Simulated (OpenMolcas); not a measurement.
# A workflow on SiH2O (oxosilane), part 3 of 3

OpenMolcas 26.06.

### 6 The energy along one coordinate at MC-PDFT[tPBE](2,2)/ANO-RCC-VDZP (DKH2) (run 5)

File step5.inp:

```
>>> COPY $CurrDir/step2.RasOrb $Project.RasOrb
>>> ForEach K in (1, 2, 3, 4, 5, 6, 7, 8, 9)

&GATEWAY
 COORD=$CurrDir/point$K.xyz
 BASIS=ANO-RCC-VDZP
 GROUP=NoSym

&SEWARD

&RASSCF
 FILEORB=$Project.RasOrb
 SPIN=1
 NACTEL=2 0 0
 INACTIVE=11
 RAS2=2
 ORBLISTING=Nothing

&MCPDFT
 KSDFT=T:PBE
>>> EndDo
```

Run with:

```sh
$ export MOLCAS_MEM=1860
$ pymolcas step5.inp > step5.log
```

The program printed:

```text
--- Start Module: gateway ---

                                              &GATEWAY

                       available to each process: 1.9 GB of memory, 1 thread

++    Symmetry information:
      ---------------------

                    Character Table for C1

                             E
                    a        1  x, y, xy, Rz, z, xz, Ry, yz, Rx, I
--

++    Basis set information:
      ----------------------

      Basis set label: O.ANO-RCC...3S2P1D.

      Electronic valence basis set:
      ------------------
      Associated Effective Charge   8.000000 au
      Associated Actual Charge      8.000000 au
      Nuclear Model: Point charge

      Shell  nPrim  nBasis  Cartesian Spherical Contaminant
         s      14       3        X
         p       9       2        X
         d       4       1                 X

      Basis set label: SI.ANO-RCC...4S3P1D.

      Electronic valence basis set:
      ------------------
      Associated Effective Charge  14.000000 au
      Associated Actual Charge     14.000000 au
      Nuclear Model: Point charge

      Shell  nPrim  nBasis  Cartesian Spherical Contaminant
         s      17       4        X
         p      12       3        X
         d       5       1                 X

      Basis set label: H.ANO-RCC...2S1P.

      Electronic valence basis set:
      ------------------
      Associated Effective Charge   1.000000 au
      Associated Actual Charge      1.000000 au
      Nuclear Model: Point charge

      Shell  nPrim  nBasis  Cartesian Spherical Contaminant
         s       8       2        X
         p       4       1        X
--

++    Molecular structure info:
      -------------------------

                    ************************************************
                    **** Cartesian Coordinates / bohr, angstrom ****
                    ************************************************

     Center  Label                x              y              z                     x              y              z
        1      O1              -0.450815       0.525312       2.699302             -0.238561       0.277983       1.428409
        2      SI2              0.071694      -0.237571      -0.011699              0.037939      -0.125717      -0.006191
        3      H3               0.831291      -2.543571      -0.710915              0.439900      -1.346000      -0.376200
        4      H4              -0.199103       1.487560      -2.209829             -0.105361       0.787183      -1.169391

                    ***************************************
                    *    InterNuclear Distances / bohr    *
                    ***************************************

               1 O1            2 SI2           3 H3            4 H4
    1 O1       0.000000
    2 SI2      2.864356        0.000000
    3 H3       4.763551        2.526564        0.000000
    4 H4       5.008876        2.807344        4.422497        0.000000

                    *******************************************
                    *    InterNuclear Distances / angstrom    *
                    *******************************************

               1 O1            2 SI2           3 H3            4 H4
    1 O1       0.000000
    2 SI2      1.515752        0.000000
    3 H3       2.520763        1.337000        0.000000
    4 H4       2.650583        1.485583        2.340284        0.000000

                    **************************************
                    *    Valence Bond Angles / degree    *
                    **************************************
                          Atom centers                 Phi
                      1 O1       2 SI2      3 H3       124.05
                      1 O1       2 SI2      4 H4       124.04
                      3 H3       2 SI2      4 H4       111.91
--

            Nuclear Potential Energy             53.13203310 au

--- Stop Module: gateway /rc=_RC_ALL_IS_WELL_ ---

--- Start Module: seward ---

                                              &SEWARD

                       available to each process: 1.9 GB of memory, 1 thread

               SEWARD will generate:
                  Multipole Moment integrals up to order  2
                  Kinetic Energy integrals
                  Nuclear Attraction integrals (point charge)
                  One-Electron Hamiltonian integrals
                  Velocity integrals
                  Relativistic Douglas-Kroll-Hess integrals:
                    - Parametrization         : EXP
                    - DKH order of Hamiltonian: 2
                    - DKH order of Properties : 0
                         - multipole moment operators
                         - electric potential operators
                         - contact operators
                  Orbital angular momentum around ( -0.0993   0.0150   0.8677 )
                  Velocity quadrupole around ( -0.0993   0.0150   0.8677 )
                  Atomic mean-field integrals
                  Two-Electron Repulsion integrals

                   Integrals are discarded if absolute value <: 1.00E-14
                   Integral cutoff threshold is set to       <: 1.00E-16

            Nuclear Potential Energy             53.13203310 au

      Basis set specifications :
      Symmetry species         a
      Basis functions           42

--- Stop Module: seward /rc=_RC_ALL_IS_WELL_ ---
--- Module seward spent 2 seconds ---

--- Start Module: rasscf ---

                                              &RASSCF

                       available to each process: 1.9 GB of memory, 1 thread

      Header of the ONEINT file:
      --------------------------

      OrdInt status: non-squared

[... 88 lines left out ...]
      Convergence after 12 iterations
[... 12 lines left out ...]
      conf/sym  11     Coeff  Weight
[... 14 lines left out ...]
      RASSCF energy for state  1                   -365.63322094
[... 42 lines left out ...]
      Dipole Moment (debye):
[... 109 lines left out ...]
      Wave function energy weight                0.00
[... 231 lines left out ...]
      Nuclear repulsion energy =   52.48668746
[... 89 lines left out ...]
      printout of CI-coefficients larger than  0.05 for root  1
[... 9 lines left out ...]
      *                                                    Final results                                                     *
[... 19 lines left out ...]
::    RASSCF root number  1 Total energy:   -365.64381760
[... 81 lines left out ...]
      Spin density orbitals for root   1 are written to the SPDORB.1 file
[... 117 lines left out ...]
      Total MCPDFT energy for state   1                                  -366.35080073
[... 246 lines left out ...]
      Convergence after 10 iterations
[... 12 lines left out ...]
      conf/sym  11     Coeff  Weight
[... 14 lines left out ...]
      RASSCF energy for state  1                   -365.63877754
[... 42 lines left out ...]
      Dipole Moment (debye):
[... 107 lines left out ...]
      Wave function energy weight                0.00
[... 229 lines left out ...]
      Nuclear repulsion energy =   51.28461955
[... 89 lines left out ...]
      printout of CI-coefficients larger than  0.05 for root  1
[... 9 lines left out ...]
      *                                                    Final results                                                     *
[... 19 lines left out ...]
::    RASSCF root number  1 Total energy:   -365.61800175
[... 81 lines left out ...]
      Spin density orbitals for root   1 are written to the SPDORB.1 file
[... 117 lines left out ...]
      Total MCPDFT energy for state   1                                  -366.32632112
[... 246 lines left out ...]
      Convergence after 11 iterations
[... 12 lines left out ...]
      conf/sym  11     Coeff  Weight
[... 14 lines left out ...]
      RASSCF energy for state  1                   -365.58470181
[... 42 lines left out ...]
      Dipole Moment (debye):
[... 107 lines left out ...]
      Wave function energy weight                0.00
[... 229 lines left out ...]
      Nuclear repulsion energy =   49.95229253
[... 89 lines left out ...]
      printout of CI-coefficients larger than  0.05 for root  1
[... 9 lines left out ...]
      *                                                    Final results                                                     *
[... 19 lines left out ...]
::    RASSCF root number  1 Total energy:   -365.55029438
[... 82 lines left out ...]
      Spin density orbitals for root   1 are written to the SPDORB.1 file
[... 117 lines left out ...]
      Total MCPDFT energy for state   1                                  -366.25682549
[... 246 lines left out ...]
      Convergence after 14 iterations
[... 12 lines left out ...]
      conf/sym  11     Coeff  Weight
[... 14 lines left out ...]
      RASSCF energy for state  1                   -365.52609239
[... 42 lines left out ...]
      Dipole Moment (debye):
[... 108 lines left out ...]
      Wave function energy weight                0.00
[... 229 lines left out ...]
      Nuclear repulsion energy =   48.80786389
[... 89 lines left out ...]
      printout of CI-coefficients larger than  0.05 for root  1
[... 9 lines left out ...]
      *                                                    Final results                                                     *
[... 19 lines left out ...]
::    RASSCF root number  1 Total energy:   -365.51441288
[... 82 lines left out ...]
      Spin density orbitals for root   1 are written to the SPDORB.1 file
[... 117 lines left out ...]
      Total MCPDFT energy for state   1                                  -366.21527629
[... 246 lines left out ...]
      Convergence after  9 iterations
[... 12 lines left out ...]
      conf/sym  11     Coeff  Weight
[... 14 lines left out ...]
      RASSCF energy for state  1                   -365.51135309
[... 42 lines left out ...]
      Dipole Moment (debye):
[... 11 lines left out ...]
      LoProp population analysis for root number:  1
      -----------------------------------------------

++    LoProp analysis:
      ----------------

++    Static properties:
      ------------------

      LoProp Charges per center

                   O1       SI2      H3       H4
      Nuclear      8.0000  14.0000   1.0000   1.0000
      Electronic  -8.8378 -13.0521  -1.0009  -1.1093

      Total       -0.8378   0.9479  -0.0009  -0.1093
--

      Natural Bond Order analysis for root number:  1

++    Natural Bond Order analysis
      ---------------------------
      Based on LoProp computed density
      -------------------------------------------------------------------------------------
      Atom A       Atom B       Bond Order
      -------------------------------------------------------------------------------------
      NBO located      0.999 non-bonded electrons on atom O1
      NBO located      0.993 non-bonded electrons on atom O1
      NBO located      0.905 non-bonded electrons on atom O1
      NBO located      0.997 non-bonded electrons on atom SI2
      NBO located      1.000 non-bonded electrons on atom SI2
      NBO located      0.999 non-bonded electrons on atom SI2
      NBO located      0.999 non-bonded electrons on atom SI2
      NBO located      0.999 non-bonded electrons on atom SI2
      The remaining    5.035 electrons are to be considered as diffuse
--

--

      Average orbitals are written to the RASORB file
      Natural orbitals for root   1 are written to the RASORB.1 file
      Spin density orbitals for root   1 are written to the SPDORB.1 file

--- Stop Module: rasscf /rc=_RC_ALL_IS_WELL_ ---
--- Module rasscf spent 1 second ---

--- Start Module: mcpdft ---

                                              &MCPDFT

                       available to each process: 1.9 GB of memory, 1 thread

 ###############################################################################
 ###    WARNING: Deprecation warning: KSDF should be replaced                ###
 ###    with FUNC keyword                                                    ###
 ###############################################################################

++    Wave function specifications:
      -----------------------------

      Number of closed shell electrons          22
      Number of electrons in active shells       2
      Max number of holes in RAS1 space          0
      Max nr of electrons in RAS3 space          0
      Number of inactive orbitals               11
      Number of active orbitals                  2
      Number of secondary orbitals              29
      Spin quantum number                      0.0
      State symmetry                             1
      Number of CSFs                             3
      Number of RASSCF root(s) available         1
--

++    Orbital specifications:
      -----------------------

      Symmetry species                           1
                                                 a
      Frozen orbitals                            0
      Inactive orbitals                         11
      Active orbitals                            2
      RAS1 orbitals                              0
      RAS2 orbitals                              2
      RAS3 orbitals                              0
      Secondary orbitals                        29
      Deleted orbitals                           0
      Number of basis functions                 42
--

++    MCPDFT specifications:
      ----------------------

      Cholesky decomposition                     Off
      Type of calculation                        MC-PDFT
      On-Top Functional                          T:PBE
      Exchange scaling factor                    1.00
      Correlation scaling factor                 1.00
      Wave function energy weight                0.00
--

      Numerical integration parameters
      --------------------------------
      Radial quadrature type:                         MHL
      Size of radial grid:                            75
      Lebedev angular grid:                           29
      Angular grid pruned with the crowding factor:  3.00E+00
                                 and fading factor:  6.00E+00
      Screening threshold for integral computation:   1.00E-11
      Radial quadrature accuracy:                     1.00E-25
      Maximum batch size:                             128
      AO values are stored on disk

++    DFT functional specifications:
      ------------------------------
      Using Libxc version: 6.2.2
      Please cite the following reference:
      S. Lehtola, C. Steigemann, M. J.T. Oliveira, and M. A.L. Marques.,  SoftwareX 7, 1–5 (2018) doi:10.1016/j.softx.2017.11.002

      * Perdew, Burke & Ernzerhof
        - J. P. Perdew, K. Burke, and M. Ernzerhof.,  Phys. Rev. Lett. 77, 3865 (1996) doi:10.1103/PhysRevLett.77.3865
        - J. P. Perdew, K. Burke, and M. Ernzerhof.,  Phys. Rev. Lett. 78, 1396 (1997) doi:10.1103/PhysRevLett.78.1396
      * Perdew, Burke & Ernzerhof
        - J. P. Perdew, K. Burke, and M. Ernzerhof.,  Phys. Rev. Lett. 77, 3865 (1996) doi:10.1103/PhysRevLett.77.3865
        - J. P. Perdew, K. Burke, and M. Ernzerhof.,  Phys. Rev. Lett. 78, 1396 (1997) doi:10.1103/PhysRevLett.78.1396
--
   File JOBOLD not found -- use JOBIPH.
      The MO-coefficients are taken from the file:
      JOBIPH
 Reference MC-SCF energies taken from JOBIPH

++    MC-PDFT RESULTS, STATE 0001
      ---------------------------

      MCSCF reference energy                                             -365.51135309

      Integrated total density:                                                 24.000
      Integrated alpha density before functional transformation:                12.000
      Integrated  beta density before functional transformation:                12.000
      Integrated alpha density  after functional transformation:                12.985
      Integrated  beta density  after functional transformation:                11.015
      Integrated alpha tau     before functional transformation:                 0.000
      Integrated  beta tau     before functional transformation:                 0.000
      Integrated alpha tau      after functional transformation:                 0.000
      Integrated  beta tau      after functional transformation:                 0.000
      NOTE:
      Densities after transformation are intermediate quantities
      and should not be interpreted as real spin densities

      Exchange energy scaling factor                                          1.000000
      Correlation energy scaling factor                                       1.000000

      Integrated alpha exchange energy                                      -14.962537
      Integrated beta  exchange energy                                      -14.273264
      Integrated  correlation   energy                                       -0.808477

      Nuclear Repulsion energy                                             48.22638945
      CASSCF contribution energy                                         -336.16813624
      On-top energy                                                       -30.04427712

      Total MCPDFT energy for state   1                                  -366.21241336
--

::    MCPDFT root number  1 Total energy:   -366.21241336

--- Stop Module: mcpdft /rc=_RC_ALL_IS_WELL_ ---

>>> END FOREACH

.##################.
.# Happy landing! #.
.##################.

    Timing: Wall=43.16 User=35.95 System=5.84
```

Wall time 44 s (1 thread of Intel Xeon Platinum 8259CL at 2.50GHz (Skylake/Cascade Lake), shared host); peak memory 0.38 GiB.

The scan, from its lowest point:

```csv
H3–Si2 (Å),energy (kJ/mol)
1.337,28.5
1.485,0.0
1.634,11.8
1.857,64.3
2.154,151.4
2.525,246.7
2.971,319.6
3.565,355.8
4.456,363.3
```

### 7 Results

This closing draws on all 3 parts.

| quantity | value |
| --- | --- |
| run 1, HF/ANO-RCC-MB: total energy | -365.41547 Eh |
| run 1, HF/ANO-RCC-MB: dipole moment | 3.08 D |
| run 1, HF/ANO-RCC-MB: HOMO energy | -12.35 eV |
| run 1, HF/ANO-RCC-MB: LUMO energy | 1.50 eV |
| run 1, HF/ANO-RCC-MB: HOMO–LUMO gap | 13.85 eV |
| run 2, CASSCF(2,2)/ANO-RCC-VDZP: total energy | -365.64382 Eh |
| run 2, CASSCF(2,2)/ANO-RCC-VDZP: dipole moment (CASSCF density) | 4.64 D |
| run 3, CASPT2(2,2)/ANO-RCC-VDZP: lowest energy of the scan | -365.92902 Eh |
| run 4, SC-NEVPT2(2,2)/ANO-RCC-VDZP: lowest energy of the scan | -365.92297 Eh |
| run 5, MC-PDFT[tPBE](2,2)/ANO-RCC-VDZP: lowest energy of the scan | -366.35080 Eh |

**Reading.** Mulliken charges (run 1, HF/ANO-RCC-MB) run from -0.73 on O1 to +0.86 on Si2; they depend strongly on the basis. Mulliken charges (run 2, CASSCF(2,2)/ANO-RCC-VDZP) run from -0.72 on O1 to +0.93 on Si2; they depend strongly on the basis.
